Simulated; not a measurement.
# AlPN (quartet): B3LYP, wB97M-V, B2PLYP, RPA-PBE over vertical spin and charge gaps and displaced geometries, cc-pVDZ, part 2 of 3

Gaussian basis; cc-pVDZ, all electrons in the functionals, frozen cores in the correlation of double hybrids and RPA. Earlier steps stand in the parts before.

## (12) wB97M-V, charge 1, triplet

in.yaml

```yaml
crystal:
  periodic: [false, false, false]
  atoms:
    - {symbol: N, position_ang: [0.000000, 0.000000, -1.943000]}
    - {symbol: Al, position_ang: [0.000000, 0.000000, -0.126200]}
    - {symbol: P, position_ang: [0.000000, 0.000000, 2.069200]}
basis:
  gaussian: {orbitals: cc-pVDZ}
total_charge: 1
magnetization: {spin_polarized: true, initial_magnetization: 2}
hamiltonian: {xc: {name: wB97M-V}}
output: {forces: true, orbitals: {seedname: orbitals}}
```

Started as:

```
$ dft run in.yaml --threads 1 --pin off --events-out ev --progress --plain --max-ram 2393MiB
```

What it wrote:

```text
Functional definition: wB97M-V
  name "wB97M-V"
  cite "Mardirossian & Head-Gordon, J. Chem. Phys. 144, 214110 (2016) doi:10.1063/1.4952647"
  cite "Becke, J. Chem. Phys. 107, 8554 (1997) doi:10.1063/1.475007"
  cite "Vydrov & Van Voorhis, J. Chem. Phys. 133, 244103 (2010) doi:10.1063/1.3521275"
  # Of w^i u^j: cxij and so on, Table III.
  parameter omega = 0.3/bohr
  parameter cx = 0.15
  parameter cx01 = 1.007
  parameter cx10 = 0.259
  parameter css00 = 0.443
  parameter css04 = -1.437
  parameter css10 = -4.535
  parameter css20 = -3.390
  parameter css43 = 4.278
  parameter cos00 = 1.000
  parameter cos10 = 1.358
  parameter cos20 = 2.924
  parameter cos21 = -8.812
  parameter cos60 = -1.390
  parameter cos61 = 9.142
  parameter b = 6.0
  parameter c = 0.01
  gx(w, u) = 1 - cx + cx01*u + cx10*w
  gss(w, u) = css00 + css04*u^4 + css10*w + css20*w^2 + css43*w^4*u^3
  gos(w, u) = cos00 + cos10*w + (cos20 + cos21*u)*w^2 + (cos60 + cos61*u)*w^6
  exchange = spin_sum(e_x_unif_sr(omega)*gx(b97_w, b97_u_x)) + cx*exact_x_sr(omega) + exact_x_lr(omega)
  correlation = spin_sum(e_c_pw_mod_same_spin*gss(b97_w, b97_u_same))
      + integral(e_c_pw_mod_opposite_spin*gos(b97_w_opposite, b97_u_opposite)) + vv10(b, c)
510 factors; integrals over basis functions are off by at most 6.3e-4 eV
147 factors; integrals over basis functions are off by at most 2.3e-5 eV
mean field evaluation 1: about -17314.0226 eV, gradient 7.8e1 eV
mean field evaluation 2: about -17045.7757 eV, gradient 1.3e2 eV
mean field evaluation 4: about -17327.6969 eV, gradient 6.1e1 eV
mean field evaluation 8: about -17358.2603 eV, gradient 2.6e0 eV
mean field evaluation 16: about -17359.7463 eV, gradient 2.4e-2 eV
mean field evaluation 32: about -17359.2537 eV, gradient 1.3e0 eV
mean field evaluation 64: about -17359.4965 eV, gradient 1.8e0 eV
mean field evaluation 96: about -17359.9996 eV, gradient 8.3e-1 eV
mean field -17361.16745631 eV, -638.0111361975 hartree, gradient 1.4e-5 eV, S^2 2.992887; 11 other end points of the search recorded, 0 dependent functions left out
the calculation of the forces begins
reference -17361.16749458 eV, -638.0111376038 hartree; 18, 16 occupied and 32, 34 virtual orbitals, 510 factors
Total energy: -17361.16749458 eV, -638.0111376038 hartree
Atom 0 at     0.000000     0.000000    -1.943000 Å, force     0.000000    -0.000000    -1.450156 eV/Å
Atom 1 at     0.000000     0.000000    -0.126200 Å, force    -0.000000     0.000000     0.044833 eV/Å
Atom 2 at     0.000000     0.000000     2.069200 Å, force    -0.000000     0.000000     1.405323 eV/Å
Dipole moment:     0.000000     0.000000     0.115219 e Å
```

It took 44 s on 1 thread of Arm Neoverse V1, shared host.

From the report: ⟨S²⟩ of the determinant 2.993 (pure triplet: 2.00). The determinant of wB97M-V (⟨S²⟩ 2.99) is far from a pure spin state, so its energy mixes those of several spin states; that is harmless only where they are near-degenerate.

From charge 0, quartet: +798.9 kJ/mol.

## (13) wB97M-V, charge 1, quintet

in.yaml: that of step 12 with these lines changed.

```diff
@@ -9,4 +9,4 @@
 total_charge: 1
-magnetization: {spin_polarized: true, initial_magnetization: 2}
+magnetization: {spin_polarized: true, initial_magnetization: 4}
 hamiltonian: {xc: {name: wB97M-V}}
-output: {forces: true, orbitals: {seedname: orbitals}}
+output: {orbitals: {seedname: orbitals}}
```

The command is unchanged.

What it wrote, shortened:

```text
Functional definition: wB97M-V
  name "wB97M-V"
  cite "Mardirossian & Head-Gordon, J. Chem. Phys. 144, 214110 (2016) doi:10.1063/1.4952647"
  cite "Becke, J. Chem. Phys. 107, 8554 (1997) doi:10.1063/1.475007"
  cite "Vydrov & Van Voorhis, J. Chem. Phys. 133, 244103 (2010) doi:10.1063/1.3521275"
  # Of w^i u^j: cxij and so on, Table III.
[...]
  gx(w, u) = 1 - cx + cx01*u + cx10*w
[...]
510 factors; integrals over basis functions are off by at most 6.3e-4 eV
147 factors; integrals over basis functions are off by at most 2.3e-5 eV
[...]
mean field -17361.52142944 eV, -638.0241444701 hartree, gradient 1.4e-5 eV, S^2 6.008355; 2 other end points of the search recorded, 0 dependent functions left out
reference -17361.52146735 eV, -638.0241458632 hartree; 19, 15 occupied and 31, 35 virtual orbitals, 510 factors
Total energy: -17361.52146735 eV, -638.0241458632 hartree
```

Run time: 17 s. Hardware: 1 thread of Arm Neoverse V1, shared host.

From the report: ⟨S²⟩ of the determinant 6.008 (pure quintet: 6.00).

From charge 0, quartet: +764.7 kJ/mol.

## (14) wB97M-V, displaced geometry v2

in.yaml

```yaml
crystal:
  periodic: [false, false, false]
  atoms:
    - {symbol: N, position_ang: [0.084376, 0.005225, -1.948002]}
    - {symbol: Al, position_ang: [-0.080498, 0.013599, -0.119609]}
    - {symbol: P, position_ang: [-0.003878, -0.018825, 2.067611]}
basis:
  gaussian: {orbitals: cc-pVDZ}
magnetization: {spin_polarized: true, initial_magnetization: 3}
hamiltonian: {xc: {name: wB97M-V}}
output: {orbitals: {seedname: orbitals}}
```

Launched as before.

What it wrote, shortened:

```text
Functional definition: wB97M-V
  name "wB97M-V"
  cite "Mardirossian & Head-Gordon, J. Chem. Phys. 144, 214110 (2016) doi:10.1063/1.4952647"
  cite "Becke, J. Chem. Phys. 107, 8554 (1997) doi:10.1063/1.475007"
  cite "Vydrov & Van Voorhis, J. Chem. Phys. 133, 244103 (2010) doi:10.1063/1.3521275"
  # Of w^i u^j: cxij and so on, Table III.
[...]
  gx(w, u) = 1 - cx + cx01*u + cx10*w
[...]
510 factors; integrals over basis functions are off by at most 6.2e-4 eV
147 factors; integrals over basis functions are off by at most 2.4e-5 eV
[...]
mean field -17369.45351670 eV, -638.3156433004 hartree, gradient 2.4e-6 eV, S^2 3.817111; 6 other end points of the search recorded, 0 dependent functions left out
reference -17369.45355366 eV, -638.3156446585 hartree; 19, 16 occupied and 31, 34 virtual orbitals, 510 factors
Total energy: -17369.45355366 eV, -638.3156446585 hartree
```

It took 99 s on 1 thread of Arm Neoverse V1, shared host.

From the report: ⟨S²⟩ of the determinant 3.817 (pure quartet: 3.75).

From charge 0, quartet: -0.6 kJ/mol.

## (15) B2PLYP, charge 0, quartet

in.yaml

```yaml
crystal:
  periodic: [false, false, false]
  atoms:
    - {symbol: N, position_ang: [0.000000, 0.000000, -1.943000]}
    - {symbol: Al, position_ang: [0.000000, 0.000000, -0.126200]}
    - {symbol: P, position_ang: [0.000000, 0.000000, 2.069200]}
basis:
  gaussian: {orbitals: cc-pVDZ}
magnetization: {spin_polarized: true, initial_magnetization: 3}
hamiltonian: {xc: {name: B2PLYP}}
correlation: {electrons: outside_noble_gas}
```

The command is unchanged.

What it wrote, shortened:

```text
Functional definition: B2PLYP
  name "B2PLYP"
  cite "Grimme, J. Chem. Phys. 124, 034108 (2006) doi:10.1063/1.2148954"
  cite "Becke, Phys. Rev. A 38, 3098 (1988) doi:10.1103/PhysRevA.38.3098"
  cite "Lee, Yang & Parr, Phys. Rev. B 37, 785 (1988) doi:10.1103/PhysRevB.37.785"
[...]
510 factors; integrals over basis functions are off by at most 6.3e-4 eV
[...]
mean field -17360.43186696 eV, -637.9841037874 hartree, gradient 3.3e-6 eV, S^2 3.883108; 8 other end points of the search recorded, 0 dependent functions left out
11 core orbitals not correlated: weight in the atoms' cores, before any rotation towards them, 1.000 or more for the frozen orbitals, at most 0.000 for the correlated occupied ones
reference -17360.43199752 eV, -637.9841085853 hartree; 8, 5 occupied and 31, 34 virtual orbitals, 510 factors
second order -8.54235056 eV of doubles, -0.00000000 eV of singles
Total energy: -17362.73843217 eV, -638.0688684953 hartree
```

It took 6.5 s on 1 thread of Arm Neoverse V1, shared host.

From the report: ⟨S²⟩ of the determinant 3.883 (pure quartet: 3.75).

## (16) B2PLYP, charge 0, doublet

in.yaml: that of step 15 with these lines changed.

```diff
@@ -8,3 +8,3 @@
   gaussian: {orbitals: cc-pVDZ}
-magnetization: {spin_polarized: true, initial_magnetization: 3}
+magnetization: {spin_polarized: true, initial_magnetization: 1}
 hamiltonian: {xc: {name: B2PLYP}}
```

The command is unchanged.

What it wrote, shortened:

```text
Functional definition: B2PLYP
  name "B2PLYP"
  cite "Grimme, J. Chem. Phys. 124, 034108 (2006) doi:10.1063/1.2148954"
  cite "Becke, Phys. Rev. A 38, 3098 (1988) doi:10.1103/PhysRevA.38.3098"
  cite "Lee, Yang & Parr, Phys. Rev. B 37, 785 (1988) doi:10.1103/PhysRevB.37.785"
[...]
510 factors; integrals over basis functions are off by at most 6.3e-4 eV
[...]
mean field -17360.38573071 eV, -637.9824083113 hartree, gradient 6.2e-6 eV, S^2 1.763256; 12 other end points of the search recorded, 0 dependent functions left out
11 core orbitals not correlated: weight in the atoms' cores, before any rotation towards them, 1.000 or more for the frozen orbitals, at most 0.000 for the correlated occupied ones
reference -17360.38586035 eV, -637.9824130758 hartree; 7, 6 occupied and 32, 33 virtual orbitals, 510 factors
second order -8.56531096 eV of doubles, -0.00000000 eV of singles
Total energy: -17362.69849431 eV, -638.0674008062 hartree
```

Wall time 16 s (1 thread of Arm Neoverse V1, shared host).

From the report: ⟨S²⟩ of the determinant 1.763 (pure doublet: 0.75). The determinant of B2PLYP (⟨S²⟩ 1.76) is far from a pure spin state, so its energy mixes those of several spin states; that is harmless only where they are near-degenerate.

From charge 0, quartet: +3.9 kJ/mol.

## (17) B2PLYP, charge 0, sextet

in.yaml: that of step 16 with these lines changed.

```diff
@@ -8,3 +8,3 @@
   gaussian: {orbitals: cc-pVDZ}
-magnetization: {spin_polarized: true, initial_magnetization: 1}
+magnetization: {spin_polarized: true, initial_magnetization: 5}
 hamiltonian: {xc: {name: B2PLYP}}
```

The command is unchanged.

What it wrote, shortened:

```text
Functional definition: B2PLYP
  name "B2PLYP"
  cite "Grimme, J. Chem. Phys. 124, 034108 (2006) doi:10.1063/1.2148954"
  cite "Becke, Phys. Rev. A 38, 3098 (1988) doi:10.1103/PhysRevA.38.3098"
  cite "Lee, Yang & Parr, Phys. Rev. B 37, 785 (1988) doi:10.1103/PhysRevB.37.785"
[...]
510 factors; integrals over basis functions are off by at most 6.3e-4 eV
[...]
mean field -17358.35423147 eV, -637.9077520913 hartree, gradient 2.9e-6 eV, S^2 8.761856; 6 other end points of the search recorded, 0 dependent functions left out
11 core orbitals not correlated: weight in the atoms' cores, before any rotation towards them, 1.000 or more for the frozen orbitals, at most 0.000 for the correlated occupied ones
reference -17358.35436116 eV, -637.9077568576 hartree; 9, 4 occupied and 30, 35 virtual orbitals, 510 factors
second order -7.42558764 eV of doubles, -0.00000000 eV of singles
Total energy: -17360.35926983 eV, -637.9814358920 hartree
```

Wall time 4.9 s (1 thread of Arm Neoverse V1, shared host).

From the report: ⟨S²⟩ of the determinant 8.762 (pure sextet: 8.75).

From charge 0, quartet: +229.6 kJ/mol.

## (18) B2PLYP, charge 1, triplet

in.yaml: that of step 17 with these lines changed.

```diff
@@ -8,3 +8,4 @@
   gaussian: {orbitals: cc-pVDZ}
-magnetization: {spin_polarized: true, initial_magnetization: 5}
+total_charge: 1
+magnetization: {spin_polarized: true, initial_magnetization: 2}
 hamiltonian: {xc: {name: B2PLYP}}
```

Launched as before.

What it wrote, shortened:

```text
Functional definition: B2PLYP
  name "B2PLYP"
  cite "Grimme, J. Chem. Phys. 124, 034108 (2006) doi:10.1063/1.2148954"
  cite "Becke, Phys. Rev. A 38, 3098 (1988) doi:10.1103/PhysRevA.38.3098"
  cite "Lee, Yang & Parr, Phys. Rev. B 37, 785 (1988) doi:10.1103/PhysRevB.37.785"
[...]
510 factors; integrals over basis functions are off by at most 6.3e-4 eV
[...]
mean field -17352.57520214 eV, -637.6953766806 hartree, gradient 1.8e-6 eV, S^2 3.007527; 12 other end points of the search recorded, 0 dependent functions left out
11 core orbitals not correlated: weight in the atoms' cores, before any rotation towards them, 1.000 or more for the frozen orbitals, at most 0.000 for the correlated occupied ones
reference -17352.57533699 eV, -637.6953816362 hartree; 7, 5 occupied and 32, 34 virtual orbitals, 510 factors
second order -7.01440664 eV of doubles, -0.00000000 eV of singles
Total energy: -17354.46922678 eV, -637.7649808024 hartree
```

It took 16 s on 1 thread of Arm Neoverse V1, shared host.

From the report: ⟨S²⟩ of the determinant 3.008 (pure triplet: 2.00). The determinant of B2PLYP (⟨S²⟩ 3.01) is far from a pure spin state, so its energy mixes those of several spin states; that is harmless only where they are near-degenerate.

From charge 0, quartet: +797.9 kJ/mol.

## (19) B2PLYP, charge 1, quintet

in.yaml: that of step 18 with these lines changed.

```diff
@@ -9,3 +9,3 @@
 total_charge: 1
-magnetization: {spin_polarized: true, initial_magnetization: 2}
+magnetization: {spin_polarized: true, initial_magnetization: 4}
 hamiltonian: {xc: {name: B2PLYP}}
```

Same command.

What it wrote, shortened:

```text
Functional definition: B2PLYP
  name "B2PLYP"
  cite "Grimme, J. Chem. Phys. 124, 034108 (2006) doi:10.1063/1.2148954"
  cite "Becke, Phys. Rev. A 38, 3098 (1988) doi:10.1103/PhysRevA.38.3098"
  cite "Lee, Yang & Parr, Phys. Rev. B 37, 785 (1988) doi:10.1103/PhysRevB.37.785"
[...]
510 factors; integrals over basis functions are off by at most 6.3e-4 eV
[...]
mean field -17352.86206040 eV, -637.7059185273 hartree, gradient 2.0e-6 eV, S^2 6.013463; 3 other end points of the search recorded, 0 dependent functions left out
11 core orbitals not correlated: weight in the atoms' cores, before any rotation towards them, 1.000 or more for the frozen orbitals, at most 0.000 for the correlated occupied ones
reference -17352.86219539 eV, -637.7059234880 hartree; 8, 4 occupied and 31, 35 virtual orbitals, 510 factors
second order -7.01415308 eV of doubles, -0.00000000 eV of singles
Total energy: -17354.75601672 eV, -637.7755201383 hartree
```

Run time: 6 s. Hardware: 1 thread of Arm Neoverse V1, shared host.

From the report: ⟨S²⟩ of the determinant 6.013 (pure quintet: 6.00).

From charge 0, quartet: +770.2 kJ/mol.

## (20) B2PLYP, displaced geometry v1

in.yaml

```yaml
crystal:
  periodic: [false, false, false]
  atoms:
    - {symbol: N, position_ang: [-0.015433, -0.009008, -1.921360]}
    - {symbol: Al, position_ang: [-0.016266, -0.025151, -0.115713]}
    - {symbol: P, position_ang: [0.031698, 0.034159, 2.037073]}
basis:
  gaussian: {orbitals: cc-pVDZ}
magnetization: {spin_polarized: true, initial_magnetization: 3}
hamiltonian: {xc: {name: B2PLYP}}
correlation: {electrons: outside_noble_gas}
```

Same command.

What it wrote, shortened:

```text
Functional definition: B2PLYP
  name "B2PLYP"
  cite "Grimme, J. Chem. Phys. 124, 034108 (2006) doi:10.1063/1.2148954"
  cite "Becke, Phys. Rev. A 38, 3098 (1988) doi:10.1103/PhysRevA.38.3098"
  cite "Lee, Yang & Parr, Phys. Rev. B 37, 785 (1988) doi:10.1103/PhysRevB.37.785"
[...]
510 factors; integrals over basis functions are off by at most 6.5e-4 eV
[...]
mean field -17360.41113267 eV, -637.9833418162 hartree, gradient 1.5e-10 eV, S^2 3.865386; 7 other end points of the search recorded, 0 dependent functions left out
11 core orbitals not correlated: weight in the atoms' cores, before any rotation towards them, 1.000 or more for the frozen orbitals, at most 0.000 for the correlated occupied ones
reference -17360.41126266 eV, -637.9833465933 hartree; 8, 5 occupied and 31, 34 virtual orbitals, 510 factors
second order -8.48755541 eV of doubles, -0.00000000 eV of singles
Total energy: -17362.70290262 eV, -638.0675628085 hartree
```

It took 41 s on 1 thread of Arm Neoverse V1, shared host.

From the report: ⟨S²⟩ of the determinant 3.865 (pure quartet: 3.75).

From charge 0, quartet: +3.4 kJ/mol.

## (21) B2PLYP, displaced geometry v2

in.yaml

```yaml
crystal:
  periodic: [false, false, false]
  atoms:
    - {symbol: N, position_ang: [0.084376, 0.005225, -1.948002]}
    - {symbol: Al, position_ang: [-0.080498, 0.013599, -0.119609]}
    - {symbol: P, position_ang: [-0.003878, -0.018825, 2.067611]}
basis:
  gaussian: {orbitals: cc-pVDZ}
magnetization: {spin_polarized: true, initial_magnetization: 3}
hamiltonian: {xc: {name: B2PLYP}}
correlation: {electrons: outside_noble_gas}
```

The command is unchanged.

What it wrote, shortened:

```text
Functional definition: B2PLYP
  name "B2PLYP"
  cite "Grimme, J. Chem. Phys. 124, 034108 (2006) doi:10.1063/1.2148954"
  cite "Becke, Phys. Rev. A 38, 3098 (1988) doi:10.1103/PhysRevA.38.3098"
  cite "Lee, Yang & Parr, Phys. Rev. B 37, 785 (1988) doi:10.1103/PhysRevB.37.785"
[...]
510 factors; integrals over basis functions are off by at most 6.2e-4 eV
[...]
mean field -17360.43994028 eV, -637.9844004763 hartree, gradient 1.4e-9 eV, S^2 3.881056; 9 other end points of the search recorded, 0 dependent functions left out
11 core orbitals not correlated: weight in the atoms' cores, before any rotation towards them, 1.000 or more for the frozen orbitals, at most 0.000 for the correlated occupied ones
reference -17360.44007147 eV, -637.9844052977 hartree; 8, 5 occupied and 31, 34 virtual orbitals, 510 factors
second order -8.51073942 eV of doubles, -0.00000000 eV of singles
Total energy: -17362.73797112 eV, -638.0688515521 hartree
```

Wall time 27 s (1 thread of Arm Neoverse V1, shared host).

From the report: ⟨S²⟩ of the determinant 3.881 (pure quartet: 3.75).

From charge 0, quartet: 0.0 kJ/mol.

(Continued in part 3 of 3.)
